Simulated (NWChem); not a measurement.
**C4H4 (1-buten-3-yne) at PBE/cc-pVDZ**

Aim: the energy change on altering one bond length of C4H4 (1-buten-3-yne) at PBE/cc-pVDZ, from 2 runs. 

The calculation is run with NWChem 7.3.0.

1 further run of the same task is left out (set aside as unsound or not needed).

**Measured values to compare with.**

NIST CCCBDB quotes, for the gas: dipole moment 0.22 D.

How close the calculation comes is told below.

## 1. The structure to begin with

C4H4: 8 atoms, total charge 0, spin state singlet. SMILES: `C#CC=C`. The coordinates come from a PBE0-D4/def2-TZVP relaxation.

Bond lengths: C1–C2 1.203 Å, C2–C3 1.418 Å, C3–C4 1.332 Å, C1–H5 1.064 Å, C3–H6 1.087 Å, C4–H7 1.083 Å, C4–H8 1.083 Å. Angles: C1–C2–C3 178.4°, C2–C3–C4 124.2°, C2–C1–H5 179.5°, C2–C3–H6 116.0°, C4–C3–H6 119.8°, C3–C4–H7 120.7°, C3–C4–H8 121.4°, H7–C4–H8 117.8°.

## 2. Energy and gradient at PBE/cc-pVDZ

The input, work.nw:

```
start work
title "C4H4 gradient"
memory stack 880 mb heap 220 mb global 1100 mb
charge 0

geometry noautosym nocenter noautoz
  C       -1.091410       1.580200      -0.894340
  C       -0.344360       0.836000      -0.315100
  C        0.557310      -0.009980       0.378930
  C        0.447630      -1.336260       0.433930
  H       -1.757270       2.231190      -1.409380
  H        1.379720       0.485740       0.888310
  H        1.169620      -1.929270       0.981270
  H       -0.361240      -1.857610      -0.063610
end

basis spherical bse
  * library cc-pVDZ
end

dft
  xc xpbe96 cpbe96
  grid xfine
  convergence energy 1e-08
  iterations 100
  mulliken
end

task dft gradient
```

On the command line:

```bash
nwchem work.nw > work.out
```

Log:

```text
[...]
          Wavefunction type:  closed shell.
          No. of atoms     :     8
          No. of electrons :    28
[...]
          Charge           :     0
          Spin multiplicity:     1
[...]
          AO basis - number of functions:    76
[...]
              XC Information
              --------------
          PerdewBurkeErnzerhof Exchange Functional  1.000
            Perdew 1991 LDA Correlation Functional  1.000 local
           PerdewBurkeErnz. Correlation Functional  1.000 non-local
[...]
 d= 0,ls=0.0,diis     1   -154.4898843228 -2.45D+02  1.23D-02  3.77D-01     5.8
[...]
 d= 0,ls=0.0,diis    12   -154.5291525549 -1.06D-09  1.21D-07  5.42D-11    56.1
         Total DFT energy =     -154.529152554892
      One electron energy =     -385.562145469177
           Coulomb energy =      163.480079178539
    Exchange-Corr. energy =      -22.897268610953
 Nuclear repulsion energy =       90.450182346700
[...]
      Total Density - Mulliken Population Analysis
     ---------------------------------------------
    Atom       Charge   Shell Charges
 -----------   ------   -------------------------------------------------------
    1 C    6     6.42   2.02  0.65  0.93  2.04  0.75  0.02
    2 C    6     5.51   2.01  0.68  0.39  2.07  0.31  0.05
    3 C    6     6.16   2.02  0.67  0.49  2.11  0.81  0.07
    4 C    6     5.94   2.02  0.67  0.38  2.07  0.76  0.04
    5 H    1     1.03   0.74  0.26  0.03
    6 H    1     0.98   0.75  0.20  0.03
    7 H    1     0.97   0.75  0.19  0.03
    8 H    1     0.98   0.75  0.20  0.03
[...]
  wavefunction    = closed shell
                         DFT ENERGY GRADIENTS
    atom               coordinates                        gradient
                 x          y          z           x          y          z
   1 C      -2.062466   2.986145  -1.690058    0.023065  -0.023329   0.017917
   2 C      -0.650746   1.579811  -0.595453   -0.026128   0.025183  -0.020182
   3 C       1.053163  -0.018859   0.716074    0.003502  -0.014116   0.003754
   4 C       0.845898  -2.525165   0.820009    0.000414   0.012535  -0.000944
   5 H      -3.320759   4.216338  -2.663342    0.007179  -0.006927   0.005545
   6 H       2.607293   0.917916   1.678662   -0.008809  -0.005339  -0.005448
   7 H       2.210261  -3.645792   1.854331   -0.007615   0.006435  -0.005796
   8 H      -0.682645  -3.510374  -0.120205    0.008392   0.005559   0.005154
[...]
```

It took 65 s on 1 thread of Intel Xeon Platinum 8259CL at 2.50GHz (Skylake/Cascade Lake), shared host; peak memory 0.14 GiB.

## 3. The distorted shape: a single-point energy at PBE/cc-pVDZ

The input, run.py:

```python
from ase import Atoms
from ase.calculators.nwchem import NWChem

mol = Atoms(['C', 'C', 'C', 'C', 'H', 'H', 'H', 'H'], positions=[
    [-0.991517, 1.482537, -0.817073],
    [-0.244467, 0.738337, -0.237833],
    [0.657203, -0.107643, 0.456197],
    [0.547523, -1.433923, 0.511197],
    [-1.757270, 2.231190, -1.409380],
    [1.479613, 0.388077, 0.965577],
    [1.269513, -2.026933, 1.058537],
    [-0.261347, -1.955273, 0.013657],
])

calc = NWChem(
    label='c4h4',
    theory='dft',
    memory='2200 mb',
    basis='cc-pVDZ',
    basispar='spherical bse',
    dft={'xc': 'xpbe96 cpbe96', 'mult': '1', 'grid': 'xfine', 'convergence': 'energy 1e-08', 'iterations': '100', 'mulliken': None},
    task='energy',
)
mol.calc = calc

e = mol.get_potential_energy()
print(f"E = {e:.6f} eV")
print("dipole (e A):", mol.get_dipole_moment().round(4))
```

On the command line:

```bash
export ASE_NWCHEM_COMMAND="nwchem PREFIX.nwi > PREFIX.nwo"
python run.py
```

Log:

```text
E = -4204.642195 eV
dipole (e A): [ 0.0157 -0.0277  0.0134]
```

The calculator wrote c4h4.nwi:

```
title "c4h4"

permanent_dir c4h4

scratch_dir c4h4

start c4h4

geometry units angstrom nocenter noautosym noautoz
  C  -9.9151699999999998e-01 1.4825370000000000e+00 -8.1707300000000005e-01
  C  -2.4446699999999999e-01 7.3833700000000002e-01 -2.3783299999999999e-01
  C  6.5720299999999998e-01 -1.0764300000000000e-01 4.5619700000000002e-01
  C  5.4752299999999998e-01 -1.4339230000000001e+00 5.1119700000000001e-01
  H  -1.7572700000000001e+00 2.2311899999999998e+00 -1.4093800000000001e+00
  H  1.4796130000000001e+00 3.8807700000000001e-01 9.6557700000000002e-01
  H  1.2695129999999999e+00 -2.0269330000000001e+00 1.0585370000000001e+00
  H  -2.6134700000000000e-01 -1.9552730000000000e+00 1.3657000000000001e-02
end

memory 2200 mb

basis spherical bse noprint
   * library cc-pVDZ
end

dft
  xc xpbe96 cpbe96
  mult 1
  grid xfine
  convergence energy 1e-08
  iterations 100
  mulliken
end

task dft energy
```

c4h4.nwo:

```text
Northwest Computational Chemistry Package (NWChem) 7.3.0
             --------------------------------------------------------

           Job information
           ---------------

    nwchem branch   = 7.3.0
    use scalapack   = T
    input           = c4h4.nwi
    prefix          = c4h4.
    data base       = c4h4/c4h4.db
    status          = startup
    nproc           =        1

           Memory information
           ------------------

    heap     =     72089596 doubles =      550.0 Mbytes
    stack    =     72089601 doubles =      550.0 Mbytes
    global   =    144179200 doubles =     1100.0 Mbytes (distinct from heap & stack)
    total    =    288358397 doubles =     2200.0 Mbytes
    verify   = yes
    hardfail = no

           Directory information
           ---------------------

  0 permanent = c4h4
  0 scratch   = c4h4

[... 93 lines left out ...]
  convergence criterion.
[... 18 lines left out ...]
          Convergence on density requested:  1.00D-05
[... 21 lines left out ...]
          Convergence Information
[... 58 lines left out ...]
   convergence    iter        energy       DeltaE   RMS-Dens  Diis-err    time
[... 17 lines left out ...]
           Coulomb energy =      162.969801947494
[... 7 lines left out ...]
                       DFT Final Molecular Orbital Analysis
[... 559 lines left out ...]
 center of mass
 --------------
 x =   0.01311586 y =   0.24617368 z =  -0.01513907

 moments of inertia (a.u.)
 ------------------
         315.681780356969         127.036635330097         -80.939678009628
         127.036635330097         166.750622564120         110.543436342061
         -80.939678009628         110.543436342061         351.081675644169

     Multipole analysis of the density
     ---------------------------------

     L   x y z        total         alpha         beta         nuclear
     -   - - -        -----         -----         ----         -------
     0   0 0 0     -0.000000    -14.000000    -14.000000     28.000000

     1   1 0 0      0.029722     -0.498163     -0.498163      1.026048
[... 8 lines of this table left out ...]
     2   0 0 2    -17.739999    -28.869823    -28.869823     39.999646

 Task  times  cpu:       52.6s     wall:       52.6s
 Total times  cpu:       52.7s     wall:       52.7s
```

Run time: 55 s. Hardware: 1 thread of Intel Xeon Platinum 8259CL at 2.50GHz (Skylake/Cascade Lake), shared host; peak memory 0.13 GiB.

## 4. What came out

Level: PBE/cc-pVDZ.

```
                                                         quantity          value
                                        first shape: total energy  -154.52915 Eh
                                       first shape: dipole moment         0.34 D
                                         first shape: HOMO energy       -5.97 eV
                                         first shape: LUMO energy       -1.68 eV
                                       first shape: HOMO–LUMO gap        4.29 eV
                            first shape: largest force on an atom     2.135 eV/Å
                                    distorted shape: total energy  -154.51775 Eh
                                   distorted shape: dipole moment         0.17 D
                                     distorted shape: HOMO energy       -5.94 eV
                                     distorted shape: LUMO energy       -1.65 eV
                                   distorted shape: HOMO–LUMO gap        4.30 eV
energy change with the C1–H5 bond stretched from 1.064 to 1.224 Å       0.310 eV
```

In words: With the C1–H5 bond stretched from 1.064 to 1.224 Å the energy rises by 0.31 eV (7.2 kcal/mol). The first shape isn't relaxed at this level, so the change isn't measured from a minimum. The largest force (first shape) is 2.14 eV/Å: the shape isn't a stationary point for this species at this level. Mulliken charges (first shape) run from -0.42 on C1 to +0.49 on C2; they depend strongly on the basis. Experiment gives 0.22 D for the dipole moment (NIST CCCBDB), so the computed value is 0.12 D (53 %) too high.
